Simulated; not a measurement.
**Data sheet: HfO2 (DFT)**

HfO2:
```xyz
12
Lattice="5.0965 0.0000 0.0000 0.0000 5.1780 0.0000 -0.8806 0.0000 5.1968" Properties=species:S:1:pos:R:3 pbc="T T T"
Hf     0.7888     2.3666     3.6803
Hf     3.4270     2.8115     1.5165
Hf     2.9867     4.9556     4.1149
Hf     1.2292     0.2225     1.0819
O      1.4158     3.8411     5.0930
O      2.8001     1.3369     0.1038
O      2.3597     1.2521     2.7023
O      1.8561     3.9259     2.4946
O      0.0632     1.7473     1.7709
O      4.1527     3.4308     3.4259
O      4.5930     4.3363     0.8275
O     -0.3772     0.8418     4.3693
```

Space group P2_1/c (No. 14); conventional cell a = 5.0965 Å, b = 5.1780 Å, c = 5.2709 Å, α = 90.00°, β = 99.62°, γ = 90.00°.

Method: plane-wave PAW PBEsol. Geometry: relaxed at this level of theory. Other levels are named where they apply.

Cell and energy:

```json
{
  "volume_per_atom": "11.43 Å³",
  "density": "10.19 g/cm³",
  "Formation energy from the elements (no fitted shifts)": "-3.52 eV/atom"
}
```

Electronic structure:

```json
{
  "band_gap": "3.97 eV (indirect)",
  "valence_band_maximum": "at Γ",
  "conduction_band_minimum": "at Y2 (k = 0.500, 0.000, 0.000 in fractions of the reciprocal vectors)",
  "smallest_direct_gap_on_the_standard_path": "4.07 eV",
  "electron_effective_mass": "0.97, 0.97, 3.4 mₑ (principal values)",
  "hole_effective_mass": "1.9 along y, 2.5 along z (mₑ)",
  "Gap with spin–orbit coupling": "3.97 eV"
}
```

Mechanics:

```json
{
  "Elastic constants (relaxed ions, GPa)": "C11 = 325, C22 = 422, C33 = 270, C12 = 173, C13 = 95.1, C23 = 160, C44 = 94.0, C55 = 95.7, C66 = 140, C15 = 48.0, C25 = -8.4, C35 = 13.0, C46 = -9.9",
  "mechanical_stability": "stable (all eigenvalues of C positive)",
  "hill_bulk_and_shear_moduli": "196 and 101 GPa",
  "Young's modulus": "258 GPa",
  "Poisson's ratio": "0.28",
  "debye_temperature_from_the_elastic_constants": "463 K"
}
```

Dielectric response:

```json
{
  "Electronic dielectric constant ε∞ (DFPT)": "5.04 (xx), 5.07 (yy), 4.75 (zz)",
  "Static dielectric constant ε0 (ions relaxed, cell fixed)": "20.7 (xx), 18.8 (yy), 15.3 (zz)",
  "Born charges (a third of the trace)": "Hf +5.15, O -2.60 to -2.55 e"
}
```

Phonons:

```json
{
 "Highest zone-centre frequency (without LO–TO term)": "755 cm^-1",
 "zone_centre_stability": "no imaginary mode at Γ"
}
```

Measured values beside these (the calculation is for a static lattice, so differences also hold thermal and zero-point effects unless the basis says static lattice):

| quantity | measured | PBEsol | basis and source |
|---|---|---|---|
| gap (eV) | 5.70 | 3.97 (3.97 with spin–orbit coupling) | temperature not stated; as given in Kamal Choudhary, Qin Zhang, Andrew C.E. Reid et al., Scientific Data (2018), arXiv:1804.01032 |

The PBEsol relaxation kept the symmetry of its start. The run is not spin-polarised. The references are the lowest solids computed at this level, not always the standard phases (solids in place of the gases). Spin–orbit coupling is left out wherever it is not named.

Potentials: the earlier of the program's two PAW sets. The files were generated under PBE; for other functionals the program regenerates the frozen cores, and for LDA and PBEsol the local potential too.
